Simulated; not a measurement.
# SiHCl (triplet): the correlation ladder at distance Cl1–H2 along a hydrogen transfer = 1.391 Å, 6-31G

How much of the correlation energy of SiHCl (triplet) does each wave-function method recover here?

The runs use an electronic-structure code, Gaussian basis; 6-31G, core rule «outside noble gas», up to 10 orbitals frozen.

The runs, in order: UHF; CCSD(T) on ROHF; CCSD(T) on UHF; BCCD(T) on ROHF; CISD; CCSDT(Q) on ROHF; CCSDT(Q) on UHF; CCSDTQ on ROHF; CCSDTQ on UHF; CASSCF and MRCISD+Q, 4 electrons in 4 orbitals; CASSCF and NEVPT2, 4 electrons in 4 orbitals; CASSCF and MRCISD+Q, 12 electrons in 9 orbitals; CASSCF and MRCISD+Q(relaxed), 12 electrons in 9 orbitals; CASSCF and NEVPT2, 12 electrons in 9 orbitals; Full CI.

## (1) The system

The geometry derives from fragments relaxed apart (PBE0/def2-TZVP) and kept rigid, so it is no stationary point. A hydrogen atom is moved between rigid fragments.

3 atoms, charge 0, spin multiplicity 3.

Atoms are counted from 1 here; the program's logs count them from 0.

Bond lengths: Cl1–H2 1.391 Å.

In the tables R marks a restricted open-shell determinant and U an unrestricted one; 'pair' is the active space of 4 electrons in 4 orbitals; 'valence' is the active space of 12 electrons in 9 orbitals; energies count from the table's Hartree-Fock row.

## (2) UHF

File in.yaml:

```yaml
crystal:
  periodic: [false, false, false]
  atoms:
    - {symbol: Cl, position_ang: [0.000000, 0.000000, -1.501000]}
    - {symbol: H, position_ang: [0.000000, 0.000000, -0.110000]}
    - {symbol: Si, position_ang: [0.000000, 0.000000, 1.611000]}
basis:
  gaussian: {orbitals: 6-31G}
magnetization: {spin_polarized: true, initial_magnetization: 2}
hamiltonian: {xc: hf}
output: {orbitals: {seedname: orbitals}}
```

On the command line:

```console
$ dft run in.yaml --threads 1 --pin off --events-out ev --progress --plain --max-ram 3968MiB --backend cpu
```

Standard output:

```text
Functional definition: HF
  name "HF"
  cite "Fock, Z. Phys. 61, 126 (1930) doi:10.1007/BF01340294"
  parent pbe
  exchange = exact_x
  correlation = 0
312 factors; integrals over basis functions are off by at most 3.1e-4 eV
mean field evaluation 1: about -20375.9891 eV, gradient 9.1e0 eV
mean field evaluation 2: about -20375.9927 eV, gradient 9.1e0 eV
mean field evaluation 4: about -20376.8927 eV, gradient 1.1e0 eV
mean field evaluation 8: about -20376.9186 eV, gradient 1.2e-2 eV
mean field evaluation 16: about -20376.7053 eV, gradient 9.4e-1 eV
mean field evaluation 32: about -20376.8764 eV, gradient 1.4e0 eV
mean field -20376.91860128 eV, -748.8379466256 hartree, gradient 2.1e-5 eV, S^2 2.012400; 1 other end points of the search recorded, 0 dependent functions left out
reference -20376.91860128 eV, -748.8379466256 hartree; 17, 15 occupied and 11, 13 virtual orbitals, 312 factors
Total energy: -20376.91860128 eV, -748.8379466256 hartree
```

It took 0.73 s on 1 thread of AMD EPYC 7R13, shared host.

From the report: ⟨S²⟩ of the determinant 2.012 (pure triplet: 2.00).

## (3) CCSD(T) on ROHF

in.yaml, as its differences from that of step 2:

```diff
@@ -8,4 +8,3 @@
   gaussian: {orbitals: 6-31G}
-magnetization: {spin_polarized: true, initial_magnetization: 2}
-hamiltonian: {xc: hf}
-output: {orbitals: {seedname: orbitals}}
+magnetization: {spin_polarized: false, initial_magnetization: 2}
+correlation: {method: ccsd_t, electrons: outside_noble_gas}
```

Same command.

Standard output, cut to the lines that bear on the results:

```text
Functional definition: HF
  name "HF"
  cite "Fock, Z. Phys. 61, 126 (1930) doi:10.1007/BF01340294"
  parent pbe
[...]
312 factors; integrals over basis functions are off by at most 3.1e-4 eV
[...]
mean field -20376.84804494 eV, -748.8353537278 hartree, gradient 7.3e-6 eV, S^2 2.000000; 9 other end points of the search recorded, 0 dependent functions left out
determinant -20376.84804494 eV, -748.8353537278 hartree, with singles and doubles -20379.30824777 eV, -748.9257645142 hartree
determinant -20376.56752690 eV, -748.8250448799 hartree, with singles and doubles -20379.10279827 eV, -748.9182143845 hartree
determinant -20376.84804494 eV, -748.8353537278 hartree, with singles and doubles -20379.30837311 eV, -748.9257691206 hartree
determinant -20376.56752690 eV, -748.8250448799 hartree, with singles and doubles -20379.10270377 eV, -748.9182109117 hartree
[...]
10 core orbitals not correlated: weight in the atoms' cores, before any rotation towards them, 1.000 or more for the frozen orbitals, at most 0.000 for the correlated occupied ones
reference -20376.84804494 eV, -748.8353537278 hartree; 7, 5 occupied and 11, 13 virtual orbitals, 312 factors
second order -1.92223826 eV of doubles, -0.03197450 eV of singles
cycle   1  -2.46032410 eV  change    4.1e-6 eV  update   3.3e-6
perturbative correction -0.03328033 eV, -0.0012230295 hartree
Total energy: -20379.34164937 eV, -748.9269920003 hartree
```

It took 1.4 s on 1 thread of AMD EPYC 7R13, shared host.

From the report: correlation -2.4936 eV; T1 0.015; largest double amplitude 0.07.

## (4) CCSD(T) on UHF

in.yaml, as its differences from that of step 3:

```diff
@@ -8,3 +8,3 @@
   gaussian: {orbitals: 6-31G}
-magnetization: {spin_polarized: false, initial_magnetization: 2}
+magnetization: {spin_polarized: true, initial_magnetization: 2}
 correlation: {method: ccsd_t, electrons: outside_noble_gas}
```

Launched as before.

Standard output, cut to the lines that bear on the results:

```text
Functional definition: HF
  name "HF"
  cite "Fock, Z. Phys. 61, 126 (1930) doi:10.1007/BF01340294"
  parent pbe
[...]
312 factors; integrals over basis functions are off by at most 3.1e-4 eV
[...]
mean field -20376.91860128 eV, -748.8379466256 hartree, gradient 2.6e-6 eV, S^2 2.012400; 7 other end points of the search recorded, 0 dependent functions left out
determinant -20376.91860128 eV, -748.8379466256 hartree, with singles and doubles -20379.30969535 eV, -748.9258177119 hartree
determinant -20376.65405858 eV, -748.8282248607 hartree, with singles and doubles -20379.10093624 eV, -748.9181459560 hartree
determinant -20376.91860128 eV, -748.8379466256 hartree, with singles and doubles -20379.30977501 eV, -748.9258206394 hartree
determinant -20376.65405858 eV, -748.8282248607 hartree, with singles and doubles -20379.10256672 eV, -748.9182058751 hartree
10 core orbitals not correlated: weight in the atoms' cores, before any rotation towards them, 1.000 or more for the frozen orbitals, at most 0.000 for the correlated occupied ones
reference -20376.91860128 eV, -748.8379466256 hartree; 7, 5 occupied and 11, 13 virtual orbitals, 312 factors
second order -1.86914409 eV of doubles, -0.00000000 eV of singles
cycle   1  -2.39116979 eV  change    3.9e-6 eV  update   3.2e-6
perturbative correction -0.03196082 eV, -0.0011745386 hartree
Total energy: -20379.34173189 eV, -748.9269950332 hartree
```

Run time: 1 s. Hardware: 1 thread of AMD EPYC 7R13, shared host.

From the report: ⟨S²⟩ of the determinant 2.012 (pure triplet: 2.00); correlation -2.4231 eV; T1 0.012; largest double amplitude 0.07.

## (5) BCCD(T) on ROHF

in.yaml, as its differences from that of step 4:

```diff
@@ -8,3 +8,3 @@
   gaussian: {orbitals: 6-31G}
-magnetization: {spin_polarized: true, initial_magnetization: 2}
-correlation: {method: ccsd_t, electrons: outside_noble_gas}
+magnetization: {spin_polarized: false, initial_magnetization: 2}
+correlation: {method: bccd_t, electrons: outside_noble_gas}
```

The command is unchanged.

Standard output, cut to the lines that bear on the results:

```text
Functional definition: HF
  name "HF"
  cite "Fock, Z. Phys. 61, 126 (1930) doi:10.1007/BF01340294"
  parent pbe
[...]
312 factors; integrals over basis functions are off by at most 3.1e-4 eV
[...]
mean field -20376.84804494 eV, -748.8353537278 hartree, gradient 7.3e-6 eV, S^2 2.000000; 9 other end points of the search recorded, 0 dependent functions left out
determinant -20376.84804494 eV, -748.8353537278 hartree, with singles and doubles -20379.30824777 eV, -748.9257645142 hartree
determinant -20376.56752690 eV, -748.8250448799 hartree, with singles and doubles -20379.10279827 eV, -748.9182143845 hartree
determinant -20376.84804494 eV, -748.8353537278 hartree, with singles and doubles -20379.30837311 eV, -748.9257691206 hartree
determinant -20376.56752690 eV, -748.8250448799 hartree, with singles and doubles -20379.10270377 eV, -748.9182109117 hartree
[...]
10 core orbitals not correlated: weight in the atoms' cores, before any rotation towards them, 1.000 or more for the frozen orbitals, at most 0.000 for the correlated occupied ones
reference -20376.84804494 eV, -748.8353537278 hartree; 7, 5 occupied and 11, 13 virtual orbitals, 312 factors
second order -1.92223826 eV of doubles, -0.03197450 eV of singles
cycle   1  -2.45934244 eV  change    9.9e-4 eV  update   6.6e-3
[...]
cycle   8  -2.45549035 eV  change   -3.2e-6 eV  update   7.1e-6
perturbative correction -0.03793275 eV, -0.0013940027 hartree
Total energy: -20379.34146803 eV, -748.9269853363 hartree
```

Run time: 1.3 s. Hardware: 1 thread of AMD EPYC 7R13, shared host.

From the report: correlation -2.4934 eV; largest double amplitude 0.08.

## (6) CISD

in.yaml, as its differences from that of step 5:

```diff
@@ -9,2 +9,2 @@
 magnetization: {spin_polarized: false, initial_magnetization: 2}
-correlation: {method: bccd_t, electrons: outside_noble_gas}
+correlation: {active_space: {ras: {orbitals: [5, 2, 11], electrons: 12, max_holes: 2, max_particles: 2}, fixed_orbitals: true}}
```

The command is unchanged.

Standard output:

```text
Functional definition: HF
  name "HF"
  cite "Fock, Z. Phys. 61, 126 (1930) doi:10.1007/BF01340294"
  parent pbe
  exchange = exact_x
  correlation = 0
312 factors; integrals over basis functions are off by at most 3.1e-4 eV
mean field evaluation 1: about -20375.8994 eV, gradient 1.2e1 eV
mean field evaluation 2: about -20375.9021 eV, gradient 1.2e1 eV
mean field evaluation 4: about -20376.8362 eV, gradient 8.8e-1 eV
mean field evaluation 8: about -20376.8480 eV, gradient 3.5e-3 eV
mean field evaluation 16: about -20376.8480 eV, gradient 1.2e-4 eV
mean field evaluation 32: about -20376.8433 eV, gradient 1.5e-1 eV
mean field -20376.84804494 eV, -748.8353537278 hartree, gradient 7.3e-6 eV, S^2 2.000000; 9 other end points of the search recorded, 0 dependent functions left out
reference -20376.84804494 eV, -748.8353537278 hartree; 17, 15 occupied and 11, 13 virtual orbitals, 312 factors
state -20379.20503005 eV, -748.9219713330 hartree
Total energy: -20379.20503005 eV, -748.9219713330 hartree
```

Wall time 0.98 s (1 thread of AMD EPYC 7R13, shared host).

From the report: 7,516 determinants.

## (7) CCSDT(Q) on ROHF

in.yaml, as its differences from that of step 6:

```diff
@@ -9,2 +9,2 @@
 magnetization: {spin_polarized: false, initial_magnetization: 2}
-correlation: {active_space: {ras: {orbitals: [5, 2, 11], electrons: 12, max_holes: 2, max_particles: 2}, fixed_orbitals: true}}
+correlation: {method: ccsdt_q, electrons: outside_noble_gas}
```

The command is unchanged.

Standard output, cut to the lines that bear on the results:

```text
Functional definition: HF
  name "HF"
  cite "Fock, Z. Phys. 61, 126 (1930) doi:10.1007/BF01340294"
  parent pbe
[...]
538 factors; integrals over basis functions are off by at most 7.3e-8 eV
[...]
mean field -20376.84815381 eV, -748.8353577287 hartree, gradient 8.8e-6 eV, S^2 2.000000; 9 other end points of the search recorded, 0 dependent functions left out
determinant -20376.84815381 eV, -748.8353577287 hartree, with singles and doubles -20379.30835005 eV, -748.9257682730 hartree
determinant -20376.56763555 eV, -748.8250488729 hartree, with singles and doubles -20379.10290090 eV, -748.9182181561 hartree
determinant -20376.84815381 eV, -748.8353577287 hartree, with singles and doubles -20379.30847529 eV, -748.9257728754 hartree
determinant -20376.56763555 eV, -748.8250488729 hartree, with singles and doubles -20379.10280600 eV, -748.9182146683 hartree
[...]
10 core orbitals not correlated: weight in the atoms' cores, before any rotation towards them, 1.000 or more for the frozen orbitals, at most 0.000 for the correlated occupied ones
reference -20376.84815381 eV, -748.8353577287 hartree; 7, 5 occupied and 11, 13 virtual orbitals, 538 factors
second order -1.92228213 eV of doubles, -0.03197459 eV of singles
cycle   1  -2.27586330 eV  change   -3.2e-1 eV  update   6.2e-2
[...]
cycle  17  -2.50246230 eV  change   -3.1e-8 eV  update   1.4e-6
perturbative correction -0.00110528 eV, -0.0000406184 hartree
Total energy: -20379.35172140 eV, -748.9273621406 hartree
```

It took 5.5 s on 1 thread of AMD EPYC 7R13, shared host.

From the report: correlation -2.5036 eV; T1 0.015; largest double amplitude 0.08.

## (8) CCSDT(Q) on UHF

in.yaml, as its differences from that of step 7:

```diff
@@ -8,3 +8,3 @@
   gaussian: {orbitals: 6-31G}
-magnetization: {spin_polarized: false, initial_magnetization: 2}
+magnetization: {spin_polarized: true, initial_magnetization: 2}
 correlation: {method: ccsdt_q, electrons: outside_noble_gas}
```

Launched as before.

Standard output, cut to the lines that bear on the results:

```text
Functional definition: HF
  name "HF"
  cite "Fock, Z. Phys. 61, 126 (1930) doi:10.1007/BF01340294"
  parent pbe
[...]
538 factors; integrals over basis functions are off by at most 7.3e-8 eV
[...]
mean field -20376.91871008 eV, -748.8379506240 hartree, gradient 1.6e-6 eV, S^2 2.012400; 7 other end points of the search recorded, 0 dependent functions left out
determinant -20376.91871008 eV, -748.8379506240 hartree, with singles and doubles -20379.30979779 eV, -748.9258214764 hartree
determinant -20376.65416986 eV, -748.8282289502 hartree, with singles and doubles -20379.10103845 eV, -748.9181497124 hartree
determinant -20376.91871008 eV, -748.8379506240 hartree, with singles and doubles -20379.30987757 eV, -748.9258244083 hartree
determinant -20376.65416986 eV, -748.8282289502 hartree, with singles and doubles -20379.10266946 eV, -748.9182096507 hartree
10 core orbitals not correlated: weight in the atoms' cores, before any rotation towards them, 1.000 or more for the frozen orbitals, at most 0.000 for the correlated occupied ones
reference -20376.91871008 eV, -748.8379506240 hartree; 7, 5 occupied and 11, 13 virtual orbitals, 538 factors
second order -1.86918552 eV of doubles, -0.00000000 eV of singles
cycle   1  -2.20033132 eV  change   -3.3e-1 eV  update   6.1e-2
[...]
cycle  17  -2.43211544 eV  change    3.9e-8 eV  update   1.4e-6
perturbative correction -0.00123982 eV, -0.0000455626 hartree
Total energy: -20379.35206535 eV, -748.9273747807 hartree
```

It took 4.4 s on 1 thread of AMD EPYC 7R13, shared host.

From the report: ⟨S²⟩ of the determinant 2.012 (pure triplet: 2.00); correlation -2.4334 eV; T1 0.011; largest double amplitude 0.08.

## (9) CCSDTQ on ROHF

in.yaml, as its differences from that of step 8:

```diff
@@ -8,3 +8,3 @@
   gaussian: {orbitals: 6-31G}
-magnetization: {spin_polarized: true, initial_magnetization: 2}
-correlation: {method: ccsdt_q, electrons: outside_noble_gas}
+magnetization: {spin_polarized: false, initial_magnetization: 2}
+correlation: {method: ccsdtq, electrons: outside_noble_gas}
```

On the command line:

```console
$ dft run in.yaml --threads 2 --pin off --events-out ev --progress --plain --max-ram 23808MiB --backend cuda --devices 0, --max-vram 18GiB
```

Standard output, cut to the lines that bear on the results:

```text
Functional definition: HF
  name "HF"
  cite "Fock, Z. Phys. 61, 126 (1930) doi:10.1007/BF01340294"
  parent pbe
[...]
538 factors; integrals over basis functions are off by at most 7.3e-8 eV
[...]
mean field -20376.84815381 eV, -748.8353577287 hartree, gradient 8.8e-6 eV, S^2 2.000000; 9 other end points of the search recorded, 0 dependent functions left out
determinant -20376.84815381 eV, -748.8353577287 hartree, with singles and doubles -20379.30835020 eV, -748.9257682783 hartree
determinant -20376.56763555 eV, -748.8250488729 hartree, with singles and doubles -20379.10290159 eV, -748.9182181812 hartree
determinant -20376.84815381 eV, -748.8353577287 hartree, with singles and doubles -20379.30847557 eV, -748.9257728858 hartree
determinant -20376.56763555 eV, -748.8250488729 hartree, with singles and doubles -20379.10280659 eV, -748.9182146901 hartree
[...]
10 core orbitals not correlated: weight in the atoms' cores, before any rotation towards them, 1.000 or more for the frozen orbitals, at most 0.000 for the correlated occupied ones
reference -20376.84815381 eV, -748.8353577287 hartree; 7, 5 occupied and 11, 13 virtual orbitals, 538 factors
second order -1.92228213 eV of doubles, -0.03197459 eV of singles
cycle   1  -2.27586382 eV  change   -3.2e-1 eV  update   6.2e-2
[...]
cycle  19  -2.50384429 eV  change   -8.4e-8 eV  update   1.4e-6
Total energy: -20379.35199810 eV, -748.9273723093 hartree
```

Run time: 18 s. Hardware: 1 × H100 (card shared with other runs) with 2 threads of AMD EPYC 7R13, shared host; peak host memory 0.92 GiB.

From the report: correlation -2.5038 eV; T1 0.015; largest double amplitude 0.08.

## (10) CCSDTQ on UHF

in.yaml, as its differences from that of step 9:

```diff
@@ -8,3 +8,3 @@
   gaussian: {orbitals: 6-31G}
-magnetization: {spin_polarized: false, initial_magnetization: 2}
+magnetization: {spin_polarized: true, initial_magnetization: 2}
 correlation: {method: ccsdtq, electrons: outside_noble_gas}
```

Launched as before.

Standard output, cut to the lines that bear on the results:

```text
Functional definition: HF
  name "HF"
  cite "Fock, Z. Phys. 61, 126 (1930) doi:10.1007/BF01340294"
  parent pbe
[...]
538 factors; integrals over basis functions are off by at most 7.3e-8 eV
[...]
mean field -20376.91871008 eV, -748.8379506240 hartree, gradient 1.6e-6 eV, S^2 2.012400; 7 other end points of the search recorded, 0 dependent functions left out
determinant -20376.91871008 eV, -748.8379506240 hartree, with singles and doubles -20379.30979797 eV, -748.9258214829 hartree
determinant -20376.65416986 eV, -748.8282289502 hartree, with singles and doubles -20379.10103898 eV, -748.9181497316 hartree
determinant -20376.91871008 eV, -748.8379506240 hartree, with singles and doubles -20379.30987766 eV, -748.9258244115 hartree
determinant -20376.65416986 eV, -748.8282289502 hartree, with singles and doubles -20379.10266950 eV, -748.9182096523 hartree
10 core orbitals not correlated: weight in the atoms' cores, before any rotation towards them, 1.000 or more for the frozen orbitals, at most 0.000 for the correlated occupied ones
reference -20376.91871008 eV, -748.8379506240 hartree; 7, 5 occupied and 11, 13 virtual orbitals, 538 factors
second order -1.86918552 eV of doubles, -0.00000000 eV of singles
cycle   1  -2.20033183 eV  change   -3.3e-1 eV  update   6.1e-2
[...]
cycle  19  -2.43345029 eV  change   -1.1e-7 eV  update   1.4e-6
Total energy: -20379.35216037 eV, -748.9273782727 hartree
```

It took 18 s on 1 × H100 (card shared with other runs) with 2 threads of AMD EPYC 7R13, shared host; peak host memory 0.92 GiB.

From the report: ⟨S²⟩ of the determinant 2.012 (pure triplet: 2.00); correlation -2.4335 eV; T1 0.011; largest double amplitude 0.08.

## (11) CASSCF and MRCISD+Q, 4 electrons in 4 orbitals

in.yaml, as its differences from that of step 10:

```diff
@@ -8,3 +8,3 @@
   gaussian: {orbitals: 6-31G}
-magnetization: {spin_polarized: true, initial_magnetization: 2}
-correlation: {method: ccsdtq, electrons: outside_noble_gas}
+magnetization: {spin_polarized: false, initial_magnetization: 2}
+correlation: {method: fic_mrcisd_q, electrons: outside_noble_gas, active_space: {window: {electrons: 4, orbitals: 4}}}
```

On the command line:

```console
$ dft run in.yaml --threads 1 --pin off --events-out ev --progress --plain --max-ram 3968MiB --backend cpu
```

Standard output:

```text
Functional definition: HF
  name "HF"
  cite "Fock, Z. Phys. 61, 126 (1930) doi:10.1007/BF01340294"
  parent pbe
  exchange = exact_x
  correlation = 0
312 factors; integrals over basis functions are off by at most 3.1e-4 eV
mean field evaluation 1: about -20375.8994 eV, gradient 1.2e1 eV
mean field evaluation 2: about -20375.9021 eV, gradient 1.2e1 eV
mean field evaluation 4: about -20376.8362 eV, gradient 8.8e-1 eV
mean field evaluation 8: about -20376.8480 eV, gradient 3.5e-3 eV
mean field evaluation 16: about -20376.8480 eV, gradient 1.2e-4 eV
mean field evaluation 32: about -20376.8433 eV, gradient 1.5e-1 eV
mean field -20376.84804494 eV, -748.8353537278 hartree, gradient 7.3e-6 eV, S^2 2.000000; 9 other end points of the search recorded, 0 dependent functions left out
reference -20376.84804494 eV, -748.8353537278 hartree; 17, 15 occupied and 11, 13 virtual orbitals, 312 factors
state -20377.31908577 eV, -748.8526641591 hartree
contracted CI cycle   1: correlation 0.00000000 eV, 0.0000000000 hartree, residual 9.39e0 eV
contracted CI cycle   2: correlation -1.79957513 eV, -0.0661331663 hartree, residual 2.02e0 eV
contracted CI cycle   3: correlation -1.90890908 eV, -0.0701511149 hartree, residual 5.72e-1 eV
contracted CI cycle   4: correlation -1.91694108 eV, -0.0704462853 hartree, residual 1.97e-1 eV
contracted CI cycle   5: correlation -1.91803593 eV, -0.0704865204 hartree, residual 7.49e-2 eV
contracted CI cycle   6: correlation -1.91822202 eV, -0.0704933592 hartree, residual 3.39e-2 eV
contracted CI cycle   7: correlation -1.91825553 eV, -0.0704945903 hartree, residual 1.46e-2 eV
contracted CI cycle   8: correlation -1.91826159 eV, -0.0704948133 hartree, residual 5.38e-3 eV
contracted CI cycle   9: correlation -1.91826229 eV, -0.0704948389 hartree, residual 1.78e-3 eV
contracted CI cycle  10: correlation -1.91826238 eV, -0.0704948420 hartree, residual 6.37e-4 eV
state -20377.31908577 eV, -748.8526641591 hartree; corrected -20379.34113162 eV, -748.9269729733 hartree
state -20377.19942001 eV, -748.8482665234 hartree
contracted CI cycle   1: correlation 0.00000000 eV, 0.0000000000 hartree, residual 1.02e1 eV
contracted CI cycle   2: correlation -1.95066093 eV, -0.0716854671 hartree, residual 1.69e0 eV
contracted CI cycle   3: correlation -2.03037251 eV, -0.0746148134 hartree, residual 4.58e-1 eV
contracted CI cycle   4: correlation -2.03616805 eV, -0.0748277957 hartree, residual 1.28e-1 eV
contracted CI cycle   5: correlation -2.03681865 eV, -0.0748517048 hartree, residual 5.95e-2 eV
contracted CI cycle   6: correlation -2.03695334 eV, -0.0748566544 hartree, residual 2.44e-2 eV
contracted CI cycle   7: correlation -2.03697495 eV, -0.0748574486 hartree, residual 1.05e-2 eV
contracted CI cycle   8: correlation -2.03697858 eV, -0.0748575821 hartree, residual 3.58e-3 eV
contracted CI cycle   9: correlation -2.03697899 eV, -0.0748575972 hartree, residual 1.26e-3 eV
state -20377.19942001 eV, -748.8482665234 hartree; corrected -20379.33800478 eV, -748.9268580642 hartree
state -20377.31908577 eV, -748.8526641591 hartree; corrected -20379.34113162 eV, -748.9269729733 hartree
Total energy: -20379.34113162 eV, -748.9269729733 hartree
```

Wall time 2.2 s (1 thread of AMD EPYC 7R13, shared host).

From the report: 18 determinants; active occupations 1.97, 1.00, 1.00, 0.02.

(Part 1 of 2 ends here.)
